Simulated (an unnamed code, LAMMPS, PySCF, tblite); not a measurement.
**Ladder of methods for the equilibrium lattice constant a of rock-salt LiF**

Reference value: 3.972 Å (measured, static lattice: zero-point anharmonic expansion removed, our sources range from 3.964 to 3.974; as tabulated in Mejia-Rodriguez and Trickey (2018), arXiv:1807.09216).

**Question.** What do ionic model joung2008, GFN1-xTB, LDA, PBE, PBEsol-D3(BJ), Hartree–Fock, CCSD give, and how far is each from the reference?

**Answer.** 
| level (code) | value (Å) | error (%) |
|---|---|---|
| ionic model joung2008 (rigid ions, set for SPC/E water, LAMMPS) | 4.286 | +7.91 |
| GFN1-xTB (tblite) | 4.146 | +4.38 |
| LDA (unnamed code) | 3.909 | -1.59 |
| PBE (unnamed code) | 4.068 | +2.42 |
| PBEsol-D3(BJ) (unnamed code) | 3.953 | -0.48 |
| Hartree–Fock (unnamed code) | 3.994 | +0.55 |
| CCSD (PySCF) | 4.020 ± 0.02 | +1.21 |

Once the reference is moved by up to 0.20 % (a margin picked here for doubts on the reference and the settings) and values within 0.10 % count as equal, the nearest can be PBEsol-D3(BJ) (-0.48 %) or Hartree–Fock (+0.55 %). Farthest off among them: ionic model joung2008 (+7.91 %). Within 2 %: LDA, PBEsol-D3(BJ), Hartree–Fock, CCSD.

A ± on a computed value is a rough bar: the spread of its extrapolation, a floor set from checks against published values, or a statistical error. GFN1-xTB: the method was fitted mainly to molecules. GFN1-xTB: the gap of the solid is only about 1.5 eV in the largest supercell, far too small for this wide-gap insulator. GFN1-xTB: the run uses a supercell at the zone centre in place of a k mesh. Cutoffs and k meshes differ between the levels. The unnamed code's density-functional and Hartree–Fock values are scalar-relativistic unless marked +SOC, with PAW data made under PBE.

Empirical potentials (ionic model joung2008) are fitted to chosen data: where that held the value shown, agreement is built in, and what lay outside the fit can be far off.

Differences are worked out from the printed values.

The unnamed code is a program for electronic structure.
